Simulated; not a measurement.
Si₂W (MoSi2 or CaC2 type, space group No. 139) is relaxed with LDA (plane waves, PAW). What lattice parameters of the conventional cell result?

a = 3.185 Å, c = 7.772 Å.

Give the free coordinates with the occupied sites.

In one choice of origin and axes:

| atom | site | symmetry | x | y | z |
|---|---|---|---|---|---|
| W | 2a | 4/mmm | 0.0000 | 0.0000 | 0.0000 |
| Si | 4e | 4mm | 0.0000 | 0.0000 | 0.3347 |

Is it a metal or does it have a gap at this level?

No gap at this level.

Measured, for comparison: a (Å) 3.214 [temperature not stated; as given in Orest Pavlosiuk, Przemysław Wojciech Swatek, Jian-Ping Wang et al., Physical review. B. (2022), arXiv:2202.05362] against 3.185; c (Å) 7.831 [temperature not stated; as given in Orest Pavlosiuk, Przemysław Wojciech Swatek, Jian-Ping Wang et al., Physical review. B. (2022), arXiv:2202.05362] against 7.772. The calculation is for a static lattice.

Space group I4/mmm (MoSi2 or CaC2 type). The LDA relaxation kept the symmetry of its start; of distortions, only those at the zone centre were tested. The run is not spin-polarised. Scalar-relativistic: spin–orbit coupling is off unless named, which matters more the heavier the elements.

Potentials: the later of the program's two PAW sets.
